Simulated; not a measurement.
System: rock-salt ScN. Method: LDA (plane waves, PAW).

Settings: plane-wave cutoff 520 eV, 14×14×14 k mesh, Fermi–Dirac smearing 0.01 eV, scalar-relativistic PAW data made under PBE.

A third-order Birch–Murnaghan fit to the energies gives V0 = 10.849 Å³/atom, B0 = 228 GPa, B′ = 4.0.

| V (Å³/atom) | P (GPa) |
|---|---|
| 10.199 | ___ |
| 10.416 | ___ |
| 10.633 | 4.77 |
| 10.850 | -0.01 |
| 11.067 | -4.35 |
| 11.284 | ___ |
| 11.501 | -11.80 |

Problem. Estimate the withheld pressures from this fit; the answers are the runs' own values.

Solution. 
- 10.199, P (GPa): 15.94
- 10.416, P (GPa): 10.05
- 11.284, P (GPa): -8.27

The formula P = (3/2) B0 (x^(7/3) − x^(5/3)) [1 + (3/4)(B′ − 4)(x^(2/3) − 1)] with x = V0/V meets the computed pressures within 0.05 GPa when these rounded values are put in.

Measured, for comparison: equilibrium volume per atom 11.40 Å³/atom (room temperature, not corrected to a static lattice; as tabulated in Ekuma et al. (2012), arXiv:1206.4277). Computed (rounded) less measured: equilibrium volume per atom -4.8 %.

Note: the gap of the solid is closed in this run; this level leaves the solid without a gap, although one is measured.

Static lattice: no zero-point or thermal effects.

The program is a quantum-chemistry and plane-wave code.
